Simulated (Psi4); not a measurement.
# B3LYP/cc-pwCVTZ (sweep point 5) run of H2O (water)

What is the vertical ionisation energy of H2O (water) at B3LYP/cc-pwCVTZ (sweep point 5)? 

The calculation is run with Psi4 1.11.

**Experimental background.**

The water molecule has been measured as vapour, isolated in solid neon, and enclosed singly in $\mathrm{C_{60}}$, where the cage alters its properties.

Infrared absorption of solid $\mathrm{H_2O@C_{60}}$ at 5 K puts the bending fundamental $\nu_2$ at $1569.2\ \mathrm{cm^{-1}}$ for ortho and $1571.0\ \mathrm{cm^{-1}}$ for para water, and the symmetric stretch $\nu_1$ at $3573.2$ and $3573.7\ \mathrm{cm^{-1}}$ respectively [2]. The antisymmetric stretch $\nu_3$, an average of two rovibrational lines, is $3659.6\ \mathrm{cm^{-1}}$ [2]. Combination bands lie at $5205.2$ ($\nu_2+\nu_3$), $6716.6$ ($2\nu_2+\nu_3$, 10 K) and $7065.8\ \mathrm{cm^{-1}}$ ($\nu_1+\nu_3$) [2]. The overtones $2\nu_2$, $3105.5\ \mathrm{cm^{-1}}$ at 10 K, and $2\nu_1$, $7027.0\ \mathrm{cm^{-1}}$, are estimates from para lines less their rotational energy [2]. Relative to free water, the cage lowers the bend and its overtone by 1.6% and the other frequencies by about 2.4% [2]. In solid neon at 6.5 K, a water band in the bending region appears at $1595.9\ \mathrm{cm^{-1}}$ [3]. Anharmonicity places the fundamentals of free water below its harmonic wavenumbers, by roughly $180\ \mathrm{cm^{-1}}$ for the stretches and $50\ \mathrm{cm^{-1}}$ for the bend, and the cage shift is additional.

The caged molecule also absorbs at $110\ \mathrm{cm^{-1}}$ through quantised motion of its centre of mass [2]. Fitted ground-state rotational constants, which absorb translation–rotation coupling, are $A=24.15\pm0.17$, $B=15.3\pm0.8$ and $C=8.48\pm0.07\ \mathrm{cm^{-1}}$ [2]. The dipole moment is $0.50\pm0.05$ D from infrared intensities, against $0.51\pm0.05$ D from earlier dielectric measurements [2]. Both are about a quarter of the free-molecule value, a reduction ascribed to the opposing dipole induced in the cage [2].

For $\mathrm{H_2{}^{17}O}$ vapour at 0.1–0.3 Pa, Lamb-dip spectroscopy gives $216698971.73\pm0.02$ MHz for the $1_{11}\leftarrow0_{00}$ line of the $(200)\leftarrow(000)$ overtone, with hyperfine structure removed [4]. This is a single rovibrational line, not the band origin. The $^{17}\mathrm{O}$ quadrupole coupling constants in the excited (200) state are $\chi_{aa}=-8.86\pm0.09$ and $\chi_{bb}=-1.86\pm0.14$ MHz, with $3\sigma$ uncertainties [4].

Electron impact gives an appearance energy of $12.6\pm0.5$ eV for $\mathrm{H_2O^+}$, measured on residual water from a copper carboxylate sample [5]. Emission from excited $\mathrm{H_2O^+}$ in high bending levels begins at $15.8\pm0.3$ eV, compared with an earlier $15.0\pm0.5$ eV [1]; these are not lowest ionisation energies.

Dissociation to $\mathrm{OH}(A\,^2\Sigma^+)$ has an emission threshold of $9.4\pm0.3$ eV, just above the thermochemical minimum, while an earlier measurement gave $9.0\pm0.3$ eV [1]. The two agree within their uncertainties. Balmer-$\alpha$ emission from the hydrogen fragment starts at $17.74\pm0.3$ eV, and emission from $\mathrm{OH^+}(A\,^3\Pi)$ at about $23.0\pm0.3$ eV [1]. The latter exceeds its thermochemical minimum by more than 1 eV, so it is better read as an onset of detectable emission than as a reaction energy.

Sources

[1] "Diagnostics of collisions between electrons and water molecules in near-ultraviolet and visible wavelengths" (2019, arXiv:1909.08878)
[2] "Infrared spectroscopy of endohedral water in C$_{60}$" (2021, arXiv:2102.06389)
[3] "Separate silicate and carbonaceous solids formed from mixed atomic and molecular species diffusing in neon ice" (2020, arXiv:2002.10728)
[4] "Hyperfine-Resolved Near-Infrared Spectra of H217O" (2021, doi:10.1021/acs.jpca.1c05681)
[5] "Electron interaction with copper(II) carboxylate compounds" (2018, doi:10.3762/bjnano.9.38)

The runs below aren't set against these values.

### 1 Starting point

H2O: 3 atoms, total charge 0, spin state singlet. As SMILES, `O`. The coordinates come from a PBE0-D4/def2-TZVP relaxation.

Bond lengths: O1–H2 0.960 Å, O1–H3 0.960 Å. Angles: H2–O1–H3 105.1°.

### 2 A single-point energy at B3LYP/cc-pwCVTZ (sweep point 5)

job.dat

```
memory 1.6 GB

molecule mol {
  O     -0.302700     0.200200    -0.140600
  H      0.466500     0.548400     0.315300
  H     -0.163800    -0.748600    -0.174700
  symmetry c1
}

set puream true
set scf_type pk
set dft_radial_points 99
set dft_spherical_points 590

e, wfn = energy('b3lyp/cc-pwCVTZ', return_wfn=True)
print_variables()
```

Command:

```console
psi4 -i job.dat -o job.out -n 1
```

job.out:

```text
[...]
  Running in c1 symmetry.
[...]
  Nuclear repulsion =    9.171300754468179
[...]
  Multiplicity = 1
[...]
  Nalpha       = 5
  Nbeta        = 5
[...]
    Number of basis functions: 71
[...]
   @RKS iter   1:   -76.28727792113348   -1.87014e-01   1.01559e-02 ADIIS/DIIS
[...]
   @RKS iter   7:   -76.46071268495101   -1.39117e-09   7.76867e-08 DIIS
[...]
    Orbital Energies [Eh]
    ---------------------
    Doubly Occupied:
       1A    -19.118801     2A     -1.008539     3A     -0.529286
       4A     -0.384750     5A     -0.309597
[...]
  @RKS Final Energy:   -76.46071268495101
   => Energetics <=
    Nuclear Repulsion Energy =              9.1713007544681791
    One-Electron Energy =                -123.1315239067470486
    Two-Electron Energy =                  45.0631137651206188
    DFT Exchange-Correlation Energy =      -7.5636032977927536
    Empirical Dispersion Energy =           0.0000000000000000
    VV10 Nonlocal Energy =                  0.0000000000000000
    Total Energy =                        -76.4607126849510053
[...]
 Multipole Moments:
 ------------------------------------------------------------------------------------
     Multipole            Electronic (a.u.)      Nuclear  (a.u.)        Total (a.u.)
 ------------------------------------------------------------------------------------
 L = 1.  Multiply by 2.5417464519 to convert [e a0] to [Debye]
 Dipole X            :         -0.1875854            0.8318109            0.6442255
 Dipole Y            :          0.1132913           -0.5024246           -0.3891333
 Dipole Z            :          0.0000000            0.0000000            0.0000000
 Magnitude           :                                                    0.7526296
[...]
```

Wall time 4.8 s (1 thread of Intel Xeon Platinum 8375C at 2.90GHz (Ice Lake), shared host); peak memory 0.59 GiB.

### 3 The doublet cation at the same level

job.inp

```
memory 1600 mb

molecule geom {
  1 2
  O     -0.302700     0.200200    -0.140600
  H      0.466500     0.548400     0.315300
  H     -0.163800    -0.748600    -0.174700
  symmetry c1
}

set globals {
  reference uks
  puream true
  scf_type pk
  dft_radial_points 99
  dft_spherical_points 590
  maxiter 150
}

energy_value = energy("b3lyp/cc-pwCVTZ")
print_variables()
```

Command:

```console
psi4 -i job.inp -o job.out -n 1
```

job.out:

```text
[...]
  Running in c1 symmetry.
[...]
  Nuclear repulsion =    9.171300754468179
[...]
  Multiplicity = 2
[...]
  Nalpha       = 5
  Nbeta        = 4
[...]
    Number of basis functions: 71
[...]
   @UKS iter   1:   -75.98305080541388    1.17213e-01   2.86599e-03 ADIIS/DIIS
[...]
   @UKS iter   7:   -75.99642836590684   -3.73442e-08   2.55111e-07 DIIS
[...]
   @S^2 Observed:                7.525026133E-01
[...]
    Orbital Energies [Eh]
    ---------------------
    Alpha Occupied:
       1A    -19.692915     2A     -1.538384     3A     -1.011131
       4A     -0.884037     5A     -0.875228
    Alpha Virtual:
       6A     -0.288286     7A     -0.208581     8A      0.035796
       9A      0.063351    10A      0.136651    11A      0.157796
      12A      0.273870    13A      0.287600    14A      0.302733
      15A      0.408464    16A      0.453598    17A      0.672026
      18A      0.869695    19A      0.921178    20A      1.297421
      21A      1.321704    22A      1.403919    23A      1.431777
      24A      1.491700    25A      1.783495    26A      2.160377
[...]
  @UKS Final Energy:   -75.99642836590684
   => Energetics <=
    Nuclear Repulsion Energy =              9.1713007544681791
    One-Electron Energy =                -118.1479725665205223
    Two-Electron Energy =                  40.2431081962877997
    DFT Exchange-Correlation Energy =      -7.2628647501422803
    Empirical Dispersion Energy =           0.0000000000000000
    VV10 Nonlocal Energy =                  0.0000000000000000
    Total Energy =                        -75.9964283659068371
[...]
 Multipole Moments:
 ------------------------------------------------------------------------------------
     Multipole            Electronic (a.u.)      Nuclear  (a.u.)        Total (a.u.)
 ------------------------------------------------------------------------------------
 L = 1.  Multiply by 2.5417464519 to convert [e a0] to [Debye]
 Dipole X            :         -0.0318216            0.8318109            0.7999894
 Dipole Y            :          0.0192276           -0.5024246           -0.4831970
 Dipole Z            :          0.0000000            0.0000000            0.0000000
 Magnitude           :                                                    0.9345921
[...]
```

Run time: 6.9 s. Hardware: 1 thread of Intel Xeon Platinum 8375C at 2.90GHz (Ice Lake), shared host; peak memory 0.59 GiB.

### 4 Outcome

Level: B3LYP/cc-pwCVTZ (sweep point 5).

| quantity | value |
| --- | --- |
| singlet H2O: total energy | -76.46071 Eh |
| singlet H2O: dipole moment | 1.91 D |
| singlet H2O: HOMO energy | -8.42 eV |
| singlet H2O: LUMO energy | 0.65 eV |
| singlet H2O: HOMO–LUMO gap | 9.07 eV |
| doublet cation: total energy | -75.99643 Eh |
| doublet cation: HOMO energy (highest over α and β) | -23.01 eV |
| doublet cation: LUMO energy (lowest over α and β) | -16.83 eV |
| doublet cation: ⟨S²⟩ | 0.753 |
| vertical ionisation energy (to the doublet cation) | 12.634 eV |

What this shows: Removing an electron at fixed nuclei costs 12.63 eV (1219 kJ/mol). The negative HOMO energy of the first species, 8.42 eV, lies 4.21 eV below that difference.
